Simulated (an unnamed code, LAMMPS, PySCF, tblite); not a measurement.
**Bulk modulus of 3C-SiC: levels of theory against measurement**

Reference value: 229 GPa (measured, 0 K value with the zero-point phonon effect removed; as tabulated in Mejia-Rodriguez and Trickey (2018), arXiv:1807.09216).

```csv
level (code),value (GPa),cell (Å³/atom)
Gao–Weber SiC.gw (LAMMPS),234,10.36
Vashishta SiC.vashishta (LAMMPS),225,10.35
GFN1-xTB (tblite),205,11.27
LDA (unnamed code),230,10.14
PBE (unnamed code),?,10.50
PBEsol (unnamed code),?,10.34
r²SCAN (unnamed code),227,10.33
B3LYP (VWN-RPA form) (unnamed code),?,10.47
HSE06 (unnamed code),233,10.28
PBE0 (unnamed code),233,10.27
Hartree–Fock (unnamed code),?,10.41
MP2 (PySCF),233 ± 7,10.27
```

Complete the blanks.


- PBE (unnamed code), value (GPa): 213
- PBEsol (unnamed code), value (GPa): 222
- B3LYP (VWN-RPA form) (unnamed code), value (GPa): 218
- Hartree–Fock (unnamed code), value (GPa): 245

Errors against the reference: Gao–Weber SiC.gw +2.2 %, Vashishta SiC.vashishta -1.7 %, GFN1-xTB -10.5 %, LDA +0.4 %, PBE -7.0 %, PBEsol -3.1 %, r²SCAN -0.9 %, B3LYP (VWN-RPA form) -4.8 %, HSE06 +1.7 %, PBE0 +1.7 %, Hartree–Fock +7.0 %, MP2 +1.7 %.

Once the reference is moved by up to 1.7 % (a margin picked here for doubts on the reference and the settings) and values within 1.7 % count as equal, the nearest can be LDA (+0.4 %), r²SCAN (-0.9 %), Vashishta SiC.vashishta (-1.7 %), HSE06 (+1.7 %), PBE0 (+1.7 %), MP2 (+1.7 %), Gao–Weber SiC.gw (+2.2 %) or PBEsol (-3.1 %). By the same margin the farthest can be GFN1-xTB (-10.5 %) or Hartree–Fock (+7.0 %). Within 15 %: Gao–Weber SiC.gw, Vashishta SiC.vashishta, GFN1-xTB, LDA, PBE, PBEsol, r²SCAN, B3LYP (VWN-RPA form), HSE06, PBE0, Hartree–Fock, MP2.

A ± on a computed value is a rough bar: the spread of its extrapolation, a floor set from checks against published values, or a statistical error. GFN1-xTB: the method was fitted mainly to molecules. GFN1-xTB: the run uses a supercell at the zone centre in place of a k mesh. Each level is taken at its own relaxed cell. Cutoffs and k meshes differ between the levels. The unnamed code's density-functional and Hartree–Fock values are scalar-relativistic unless marked +SOC, with PAW data made under PBE.

Empirical potentials (Gao–Weber SiC.gw, Vashishta SiC.vashishta) are fitted to chosen data: where that held the value shown, agreement is built in, and what lay outside the fit can be far off.

Differences are worked out from the printed values.
